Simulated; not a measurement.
Property card for SnAu

SnAu:
```yaml
crystal:
  lattice:
    - [4.35864, 0.00000, 0.00000]
    - [-2.17932, 3.77469, 0.00000]
    - [0.00000, 0.00000, 5.60003]
  atoms:
    - { symbol: Sn, position: [0.66667, 0.33333, 0.75000] }
    - { symbol: Sn, position: [0.33333, 0.66667, 0.25000] }
    - { symbol: Au, position: [0.00000, 0.00000, 0.50000] }
    - { symbol: Au, position: [0.00000, 0.00000, 0.00000] }
```

Space group P6_3/mmc (No. 194), NiAs type; conventional cell a = b = 4.3586 Å, c = 5.6000 Å, α = β = 90.00°, γ = 120.00°.

Method: the unnamed program at the r²SCAN level (PAW). Structure relaxed to zero pressure with the same functional. Other levels are named where they apply.

**Cell and energy**

- Volume per atom: 23.03 Å³
- Density: 11.38 g/cm³
- Formation energy from the elements (no fitted shifts): -12 kJ/mol of atoms

**Electronic structure**

- Electronic character = metallic (no gap)
- Density of states at the Fermi level = 0.32 states/eV per atom (mean over ±0.08 eV)
- Gap with spin–orbit coupling = none (metallic)

**Mechanics**

* **Bulk modulus (Birch–Murnaghan fit)**: 844 kbar
* **Pressure derivative B′**: 5.1
* **Elastic constants (relaxed ions, GPa)**: C11 = 109, C12 = 77.3, C13 = 59.4, C33 = 157, C44 = 26.4
* **Mechanical stability**: stable (all eigenvalues of C positive)
* **Hill bulk and shear moduli**: 85.0 and 24.0 GPa
* **Young's modulus**: 65.9 GPa
* **Poisson's ratio**: 0.37
* **Debye temperature from the elastic constants**: 171 K

**Phonons**

Highest zone-centre frequency: 155 cm^-1
Zone-centre stability: no imaginary mode at Γ

**Charges**

- Bader charges: Sn +0.68, Au -0.68 e

Measured values beside these (the calculation is for a static lattice, so differences also hold thermal and zero-point effects unless the basis says static lattice):

| quantity | measured | r²SCAN | basis and source |
|---|---|---|---|
| ΔH_f (eV/atom) | -0.16 | -0.13 | room temperature; 298 K; as given in Amanda Wang, Ryan Kingsbury, Matthew McDermott et al., Scientific Reports (2021), doi:10.1038/s41598-021-94550-5 |

The workflow started from a Materials Project entry (that database holds measured and hypothetical structures alike); the Crystallography Open Database files this formula in space group No. 194, but the cells were not matched. Whether it is the stable phase at ambient conditions was not checked. The r²SCAN relaxation kept the symmetry of its start. As this level gives no gap, shear constants depend on the k-mesh and smearing (Fermi–Dirac, 0.1 eV here). As this level gives no gap, phonon frequencies hold no LO–TO term and depend on the k-mesh and smearing (Fermi–Dirac, 0.1 eV here). Axis ratios of metals converge slowly with the k-mesh, so a and c are less sure than the volume. The references are the lowest solids computed at this level, not always the standard phases. Scalar-relativistic: spin–orbit coupling is off unless named, which matters more the heavier the elements.

Potentials: the later of the program's two PAW sets.
